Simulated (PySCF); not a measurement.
Molecule: SMILES FP(F)F, F3P.

Atom-mapped SMILES (the numbers label the heavy atoms): `[F:1][P:2]([F:3])[F:4]`.

Spin–spin couplings on one PBE0-D3(BJ)/def2-SVP geometry, PySCF 2.14, gas phase, non-relativistic, equivalent pairs averaged; isotopes 31P, 19F; basis pcJ-1.

Reference values (Hz): 1J(P2,F1) = 1400.0 (measured; solution; Ewan Kenneth Macdonald, Aspects of the Chemistry of Some Fluorophosphine Derivatives of Group VI Elements, PhD thesis, University of Edinburgh, 1980).

Q: How do the couplings (Hz) change with the functional? Times are CPU seconds on 1 thread of an AMD EPYC 9B45, shared host; the GGAs took longer than the global hybrids here, which isn't the general rule, and the cause wasn't traced.

A: 
```
functional  functions  1J(P2,F1)  abs. error  core-s
        HF        112    -1311.1        88.9     1.2
       LDA        112    -1606.2       206.2     1.8
       PBE        112    -1607.0       207.0     2.5
       KT2        112    -1460.0        60.0     2.5
      PBE0        112    -1560.1       160.1     2.3
     B97-2        112    -1490.6        90.6     2.3
```

Errors compare magnitudes, without vibrational corrections. Closest: KT2; furthest: PBE.
